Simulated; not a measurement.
# AlN (singlet): inputs that go wrong at distance Al1–N2 = 1.806 Å

3 inputs are run for AlN (singlet) as typed; the log has to tell whether the result can be used and what must change.

Computed with an electronic-structure code, Gaussian basis. Level: the settings change from run to run.

22 further runs of the same task are left out: 3 for a known fault of the program, 15 that didn't finish, 4 set aside as unsound or not needed.

## (1) The geometry

The geometry derives from a PBE0/def2-TZVP stationary point (not a proven minimum). One bond is set to the value named and the two fragments are kept rigid.

2 atoms, charge 0, spin multiplicity 1.

Atoms are counted from 1 here; the program's logs count them from 0.

Bond lengths: Al1–N2 1.806 Å.

As a file:

```xyz
2
charge 0, multiplicity 1
Al    0.00000    0.00000    0.00000
N     0.00000    0.00000    1.80600
```

## (2) Attempt 1

in.yaml reads:

```yaml
crystal:
  periodic: [false, false, false]
  atoms:
    - {symbol: Al, position_ang: [0.000000, 0.000000, 0.000000]}
    - {symbol: N, position_ang: [0.000000, 0.000000, 1.806000]}
basis:
  gaussian: {orbitals: 6-31G}
correlation: {active_space: {window: {electrons: 2, orbitals: 2}}}
accuracy: high
magnetization: {spin_polarized: true, initial_magnetization: 0}
```

Command:

```console
$ dft run in.yaml --threads 1 --pin off --events-out ev --progress --plain --max-ram 2393MiB
```

Standard output:

```text
Error: invalid value for `correlation.active_space`: it starts from restricted Hartree–Fock orbitals; set hamiltonian.xc: hf without magnetization.spin_polarized
```

Run time: 0.03 s. Hardware: 1 thread of AMD EPYC 7B13, shared host.

Diagnosis: The run was refused. An active space is asked on unrestricted orbitals. Fix: drop spin_polarized: true.

## (3) Attempt 2

in.yaml reads:

```yaml
crystal:
  periodic: [false, false, false]
  atoms:
    - {symbol: Al, position_ang: [0.000000, 0.000000, 0.000000]}
    - {symbol: N, position_ang: [0.000000, 0.000000, 1.806000]}
basis:
  gaussian: {orbitals: 6-31G}
magnetization: {spin_polarized: false}
hamiltonian: {pseudopotentials: {relativity: none}}
correlation: {method: mp2, frozen_orbitals: {Al: 20}}
```

Launched as before.

Standard output:

```text
Functional definition: HF
  name "HF"
  cite "Fock, Z. Phys. 61, 126 (1930) doi:10.1007/BF01340294"
  parent pbe
  exchange = exact_x
  correlation = 0
Error: "frozen_orbitals" has no count for N
```

Run time: 0.06 s. Hardware: 1 thread of AMD EPYC 7B13, shared host.

What is wrong: The run was refused. The frozen-orbital counts are incomplete or too large. Cure: leave frozen_orbitals out, or give each element a count that its core has.

## (4) Attempt 3

in.yaml reads:

```yaml
crystal:
  periodic: [false, false, false]
  atoms:
    - {symbol: Al, position_ang: [0.000000, 0.000000, 0.000000]}
    - {symbol: N, position_ang: [0.000000, 0.000000, 1.806000]}
basis:
  gaussian: {orbitals: "6-31++G**"}
correlation: {method: fic_mrcisd_q, electrons: outside_noble_gas, active_space: {window: {electrons: 2, orbitals: 2}, states: [{multiplicity: 1, irrep: 12, weights: [1]}]}}
```

Launched as before.

Standard output:

```text
Functional definition: HF
  name "HF"
  cite "Fock, Z. Phys. 61, 126 (1930) doi:10.1007/BF01340294"
  parent pbe
  exchange = exact_x
  correlation = 0
631 factors; integrals over basis functions are off by at most 2.5e-7 eV
mean field evaluation 1: about -8049.3513 eV, gradient 5.3e1 eV
mean field evaluation 2: about -8049.3551 eV, gradient 5.3e1 eV
mean field evaluation 4: about -8057.9492 eV, gradient 6.3e0 eV
mean field evaluation 8: about -8058.7189 eV, gradient 2.5e-1 eV
mean field evaluation 16: about -8059.2067 eV, gradient 2.2e0 eV
mean field evaluation 32: about -8058.7155 eV, gradient 4.4e-3 eV
mean field evaluation 64: about -8059.5343 eV, gradient 7.3e-4 eV
mean field evaluation 96: about -8057.3352 eV, gradient 1.7e1 eV
mean field evaluation 128: about -8059.4184 eV, gradient 1.1e0 eV
mean field evaluation 160: about -8058.7202 eV, gradient 2.2e-5 eV
mean field evaluation 192: about -8059.5343 eV, gradient 2.2e-6 eV
mean field -8059.53434189 eV, -296.1824241159 hartree, gradient 1.6e-6 eV, S^2 0.000000; 13 other end points of the search recorded, 0 dependent functions left out; unrestricted orbitals would lower it
reference -8059.53434189 eV, -296.1824241159 hartree; 10, 10 occupied and 32, 32 virtual orbitals, 631 factors
Error: the irrep 12 is not accepted for these orbitals, which take A1, B1, B2, A2, or 1 to 4
```

Run time: 0.91 s. Hardware: 1 thread of AMD EPYC 7B13, shared host.

**Diagnosis.** The run stopped with an error. The symmetry label isn't in the molecule's group. To mend it, name an irrep that the log lists.

## (5) Summary

```csv
attempt,level,ended,cause,time
1,"CASSCF(2,2)/6-31G",refused,an active space is asked on unrestricted orbitals,0.03 s
2,MP2 on RHF/6-31G,refused,the frozen-orbital counts are incomplete or too large,0.06 s
3,"MRCISD+Q(2,2)/6-31++G**",stopped by an error,the symmetry label isn't in the molecule's group,0.91 s
```

2 refused, 1 stopped by an error.
